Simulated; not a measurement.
A calculation on 2H WS2 returned lattice constant a 3.181 Å, lattice parameter c 13.071 Å, equilibrium volume per atom 19.09 Å³/atom.

For reference: lattice constant a 3.153 Å (measured, 300 K, not corrected to a static lattice; as tabulated in arXiv:1605.07067); lattice parameter c 12.323 Å (measured, 300 K, no zero-point or thermal correction; as tabulated in arXiv:1605.07067).

**Question.** Which level of theory produced these numbers?
(A) r²SCAN+SOC
(B) HSE06-D3(BJ)
(C) PBE+SOC
(D) r²SCAN+rVV10

**Answer.** A, r²SCAN+SOC

The others give: HSE06-D3(BJ) 3.120 Å, 11.927 Å, 16.76 Å³/atom; PBE+SOC 3.187 Å, 14.883 Å, 21.83 Å³/atom; r²SCAN+rVV10 3.170 Å, 12.491 Å, 18.12 Å³/atom.

Unless a cell is named, each level is at its own relaxed cell (HSE06-D3(BJ) 16.76, PBE+SOC 21.82, r²SCAN+SOC 19.09, r²SCAN+rVV10 18.12 Å³/atom).

Caveats: for a layered or molecular solid the relaxed cell lies over 5 % above the published volume, where the minimum can be shallow (PBE+SOC, r²SCAN+SOC); the cell comes from a level without a dispersion term, which matters for the spacing of layers, chains or molecules (PBE+SOC, r²SCAN+SOC). The program's density-functional and Hartree–Fock values are scalar-relativistic unless marked +SOC, with PAW data made under PBE.
